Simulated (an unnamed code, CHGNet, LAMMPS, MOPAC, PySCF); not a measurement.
**Rock-salt MgO, lattice parameter a**

Reference value: 4.189 Å (measured, static lattice: zero-point anharmonic expansion removed; as tabulated in Mejia-Rodriguez and Trickey (2018), arXiv:1807.09216).

```
level (code)                                    value (Å)  error (%)
-------------------------------------------  ------------  ---------
ionic model pedone2006 (rigid ions, LAMMPS)         4.240      +1.22
AM1 semi-empirical Hartree-Fock (MOPAC)             4.697      +12.1
CHGNet-r²SCAN                                       4.203      +0.33
LDA (unnamed code)                                        4.160      -0.69
PBE (unnamed code)                                        4.254      +1.55
PBE-D4 (unnamed code)                                     4.226      +0.88
r²SCAN+rVV10 (unnamed code)                               4.195      +0.14
B3LYP (VWN-RPA form) (unnamed code)                       4.223      +0.81
LC-ωPBE (unnamed code)                                    4.202      +0.31
Hartree–Fock (unnamed code)                               4.184      -0.12
MP2 (PySCF)                                  4.247 ± 0.02      +1.38
CCSD(T) (PySCF)                              4.236 ± 0.02      +1.12
```

Once the reference is moved by up to 0.12 % (a margin picked here for doubts on the reference and the settings) and values within 0.10 % count as equal, the nearest can be Hartree–Fock (-0.12 %) or r²SCAN+rVV10 (+0.14 %). Farthest off among them: AM1 semi-empirical Hartree-Fock (MOPAC) (+12.1 %). Within 0.5 %: CHGNet-r²SCAN, r²SCAN+rVV10, LC-ωPBE, Hartree–Fock.

A ± on a computed value is a rough bar: the spread of its extrapolation, a floor set from checks against published values, or a statistical error. MP2 and CCSD(T) here leave the 2s and 2p electrons of Mg out of the correlation; the ± doesn't cover this, so their misses aren't those of the full methods. AM1 semi-empirical Hartree-Fock (MOPAC): the cell moved over 20 % in volume from its start. AM1 semi-empirical Hartree-Fock (MOPAC): the method was fitted mainly to molecules. AM1 semi-empirical Hartree-Fock (MOPAC): the run uses a supercell at the zone centre in place of a k mesh. Cutoffs and k meshes differ between the levels. The unnamed code's density-functional and Hartree–Fock values are scalar-relativistic unless marked +SOC, with PAW data made under PBE.

Empirical potentials (ionic model pedone2006) are fitted to chosen data: where that held the value shown, agreement is built in, and what lay outside the fit can be far off. Machine-learned potentials (CHGNet-r²SCAN) are trained on DFT data: a solid inside that data is no test of them.

Differences are worked out from the printed values.

The unnamed code is a first-principles code.
